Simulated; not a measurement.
System: rock-salt AgBr. Method: r²SCAN (plane waves, PAW).

Run with plane-wave cutoff 600 eV, 8×8×8 k mesh, no spin polarisation, scalar-relativistic PAW data made under PBE.

Computed at the level's own relaxed cell.

Q: Predict the Voigt–Reuss–Hill shear modulus (Hill average), Poisson ratio, elastic constant C44, Voigt–Reuss–Hill bulk modulus, elastic constant C11 and elastic constant C12.

A: 
- Voigt–Reuss–Hill shear modulus (Hill average) = 10.1 GPa
- Poisson ratio = 0.396
- elastic constant C44 = 7.51 GPa
- Voigt–Reuss–Hill bulk modulus = 45.4 GPa
- elastic constant C11 = 66.2 GPa
- elastic constant C12 = 35.0 GPa

Measured, for comparison: elastic constant C44 7.65 GPa, elastic constant C11 63.1 GPa, elastic constant C12 34.1 GPa (195 K, not corrected to a static lattice; as tabulated in Jochym and Parlinski (2001), arXiv:1301.6254). Computed (rounded) less measured: elastic constant C44 -2 %, elastic constant C11 +5 %, elastic constant C12 +3 %. A static lattice is as a rule a little smaller and stiffer than an uncorrected measurement, which narrows the difference in the elastic constant C11, elastic constant C12 and would widen misses of the other sign.

Elastic constants are with the ions relaxed.

Static lattice: no zero-point or thermal effects.

Cost on a shared machine: very roughly 50 core-seconds.

The program is a code for electronic structure.
